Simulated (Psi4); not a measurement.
# C2H3ClO (acetyl chloride) at B3LYP/6-31G(d) (Cartesian functions)

Aim: the vertical ionisation energy of C2H3ClO (acetyl chloride) at B3LYP/6-31G* (Cartesian functions), from 2 runs. 

The calculation is run with Psi4 1.11.

**What was measured.**

From NIST CCCBDB, for the gas: dipole moment 2.72 D.

How close the calculation comes is told below.

## Step 1: The molecule

C2H3ClO has 7 atoms, charge 0, and is taken as a singlet. SMILES: `CC(=O)Cl`. The coordinates come from a PBE0-D4/def2-TZVP relaxation.

Bond lengths: C1–C2 1.491 Å, C2–O3 1.179 Å, C2–Cl4 1.794 Å, C1–H5 1.089 Å, C1–H6 1.091 Å, C1–H7 1.091 Å. Angles: C1–C2–O3 127.8°, C1–C2–Cl4 111.8°, O3–C2–Cl4 120.4°, C2–C1–H5 109.4°, C2–C1–H6 109.4°, C2–C1–H7 109.4°, H5–C1–H6 110.6°, H5–C1–H7 110.6°, H6–C1–H7 107.3°.

## Step 2: Energy and gradient at B3LYP/6-31G(d) (Cartesian functions)

calc.py

```python
import psi4

psi4.set_memory('1600 MB')
psi4.set_num_threads(1)
psi4.core.set_output_file('output.dat', False)

m = psi4.geometry("""
0 1
C      0.144710     0.666770     0.108700
C      0.017280    -0.815930     0.021550
O      0.681540    -1.630880     0.555040
Cl    -1.337090    -1.306820    -1.047030
H      0.973300     0.921250     0.767410
H     -0.788440     1.089970     0.484050
H      0.308710     1.075650    -0.889730
symmetry c1
no_reorient
no_com
""")

psi4.set_options({
    'puream': False,
    'e_convergence': 1e-09,
    'd_convergence': 1e-08,
    'scf_type': 'pk',
    'dft_radial_points': 99,
    'dft_spherical_points': 590,
})

result, w = psi4.gradient("b3lyp/6-31G*", return_wfn=True)
psi4.oeprop(w, "DIPOLE", "WIBERG_LOWDIN_INDICES", "MAYER_INDICES", title="B3LYP")
print('gradient / Eh bohr^-1')
print(result.np.round(6))
print(f'energy = {w.energy():.10f} Eh')
```

Launch:

```console
python calc.py
```

output.dat, shortened:

```text
[...]
  Running in c1 symmetry.
[...]
  Nuclear repulsion =  149.658224700313241
[...]
  Multiplicity = 1
[...]
  Nalpha       = 20
  Nbeta        = 20
[...]
    Number of basis functions: 70
[...]
   @RKS iter   1:  -613.23355208830287   -1.83556e-01   9.93633e-03 DIIS/ADIIS
[...]
   @RKS iter  12:  -613.44506992199172   -7.95808e-13   4.08777e-09 DIIS
[...]
    Orbital Energies [Eh]
    ---------------------
    Doubly Occupied:
       1A   -101.546950     2A    -19.186222     3A    -10.343807
       4A    -10.222324     5A     -9.465437     6A     -7.228234
       7A     -7.220476     8A     -7.219199     9A     -1.102875
      10A     -0.857403    11A     -0.769991    12A     -0.565676
      13A     -0.498381    14A     -0.482859    15A     -0.477282
      16A     -0.425460    17A     -0.404956    18A     -0.326408
      19A     -0.322964    20A     -0.297719
[...]
  @RKS Final Energy:  -613.44506992199172
   => Energetics <=
    Nuclear Repulsion Energy =            149.6582247003132409
    One-Electron Energy =               -1140.1756084977037062
    Two-Electron Energy =                 416.4350440089287417
    DFT Exchange-Correlation Energy =     -39.3627301335299506
    Empirical Dispersion Energy =           0.0000000000000000
    VV10 Nonlocal Energy =                  0.0000000000000000
    Total Energy =                       -613.4450699219916032
[...]
  -Total Gradient:
     Atom            X                  Y                   Z
    ------   -----------------  -----------------  -----------------
       1       -0.000037070236    -0.005165430946     0.000048540484
       2        0.003381200481    -0.009422836585     0.002744254650
       3       -0.012977075265     0.014891418688    -0.010419339493
       4        0.010557618034     0.004066259833     0.008337544873
       5       -0.001571758686    -0.000835681470    -0.001242837763
       6        0.001414668762    -0.001779977929    -0.001108248213
       7       -0.000769539171    -0.001753438752     0.001638537780
[...]
 Multipole Moments:
 ------------------------------------------------------------------------------------
     Multipole            Electronic (a.u.)      Nuclear  (a.u.)        Total (a.u.)
 ------------------------------------------------------------------------------------
 L = 1.  Multiply by 2.5417464519 to convert [e a0] to [Debye]
 Dipole X            :         29.9569695          -29.8816723            0.0752972
 Dipole Y            :         63.5816330          -62.4952650            1.0863680
 Dipole Z            :         23.1340680          -23.0848188            0.0492492
 Magnitude           :                                                    1.0900874
[...]
```

The script printed:

```text
gradient / Eh bohr^-1
[[-3.7000e-05 -5.1650e-03  4.9000e-05]
 [ 3.3810e-03 -9.4230e-03  2.7440e-03]
 [-1.2977e-02  1.4891e-02 -1.0419e-02]
 [ 1.0558e-02  4.0660e-03  8.3380e-03]
 [-1.5720e-03 -8.3600e-04 -1.2430e-03]
 [ 1.4150e-03 -1.7800e-03 -1.1080e-03]
 [-7.7000e-04 -1.7530e-03  1.6390e-03]]
energy = -613.4450699220 Eh
```

It took 10 s on 1 thread of Intel Xeon 6975P-C (Granite Rapids), shared host; peak memory 0.95 GiB.

## Step 3: The doublet cation

calc.in

```
memory 1600 mb

molecule system {
  1 2
  C
  C 1 1.490716
  O 2 1.178981 1 127.79944
  Cl 2 1.793643 3 120.38696 1 179.977
  H 1 1.088678 2 109.44656 3 -0.21979
  H 1 1.091217 5 110.6141 2 120.65233
  H 1 1.091303 5 110.58558 6 118.76855
  symmetry c1
}

set {
  basis 6-31G*
  reference uks
  puream false
  e_convergence 1e-09
  d_convergence 1e-08
  scf_type pk
  dft_radial_points 99
  dft_spherical_points 590
  maxiter 100
}

E, wfn = gradient("b3lyp", return_wfn=True)
print_variables()
```

Launch:

```console
psi4 -i calc.in -o calc.out -n 1
```

calc.out, shortened:

```text
[...]
  Running in c1 symmetry.
[...]
  Nuclear repulsion =  149.658208142391402
[...]
  Multiplicity = 2
[...]
  Nalpha       = 20
  Nbeta        = 19
[...]
    Number of basis functions: 70
[...]
   @UKS iter   1:  -612.75215471338379    2.97841e-01   1.05913e-02 ADIIS/DIIS
[...]
   @UKS iter  17:  -613.04606067466909   -2.61480e-12   6.06805e-09 DIIS
[...]
   @S^2 Observed:                7.598519212E-01
[...]
  @UKS Final Energy:  -613.04606067466909
   => Energetics <=
    Nuclear Repulsion Energy =            149.6582081423914019
    One-Electron Energy =               -1128.7784643085094558
    Two-Electron Energy =                 405.1170415061836252
    DFT Exchange-Correlation Energy =     -39.0428460147347920
    Empirical Dispersion Energy =           0.0000000000000000
    VV10 Nonlocal Energy =                  0.0000000000000000
    Total Energy =                       -613.0460606746692065
[...]
 Multipole Moments:
 ------------------------------------------------------------------------------------
     Multipole            Electronic (a.u.)      Nuclear  (a.u.)        Total (a.u.)
 ------------------------------------------------------------------------------------
 L = 1.  Multiply by 2.5417464519 to convert [e a0] to [Debye]
 Dipole X            :         -0.0004722            0.0001243           -0.0003479
 Dipole Y            :          2.1973986           -2.5454242           -0.3480256
 Dipole Z            :          4.9561984           -6.0963430           -1.1401446
 Magnitude           :                                                    1.1920787
[...]
  -Total Gradient:
     Atom            X                  Y                   Z
    ------   -----------------  -----------------  -----------------
       1       -0.000006224979     0.017945147306     0.011695294282
       2        0.000005272284    -0.063485036727     0.037561456301
       3        0.000000071081     0.028669053382    -0.035696993773
       4        0.000002775949     0.018111088247    -0.010736363959
       5       -0.000002047467     0.002220446062     0.003541866413
       6       -0.006231564355    -0.001755403726    -0.003192473060
       7        0.006231721186    -0.001702757135    -0.003173002170
[...]
```

It took 18 s on 1 thread of Intel Xeon 6975P-C (Granite Rapids), shared host; peak memory 0.95 GiB.

## Step 4: Results

Level: B3LYP/6-31G* (Cartesian functions).

```
                                          quantity          value
                     singlet C2H3ClO: total energy  -613.44507 Eh
                    singlet C2H3ClO: dipole moment         2.77 D
                      singlet C2H3ClO: HOMO energy       -8.10 eV
                      singlet C2H3ClO: LUMO energy       -0.98 eV
                    singlet C2H3ClO: HOMO–LUMO gap        7.12 eV
         singlet C2H3ClO: largest force on an atom     1.148 eV/Å
                      doublet cation: total energy  -613.04606 Eh
doublet cation: HOMO energy (highest over α and β)      -15.73 eV
 doublet cation: LUMO energy (lowest over α and β)      -13.60 eV
                              doublet cation: ⟨S²⟩          0.760
          doublet cation: largest force on an atom     3.793 eV/Å
vertical ionisation energy (to the doublet cation)      10.858 eV
```

**Reading.** The vertical ionisation energy comes to 10.86 eV (250 kcal/mol). The largest force (singlet C2H3ClO) is 1.15 eV/Å: the shape isn't a stationary point for this species at this level. −ε(HOMO) before ionisation, 8.10 eV, is 2.76 eV below this ionisation energy. At B3LYP/6-31G*: The measured dipole moment is 2.72 D (NIST CCCBDB); the computed value is 0.05 D (1.9 %) too high.
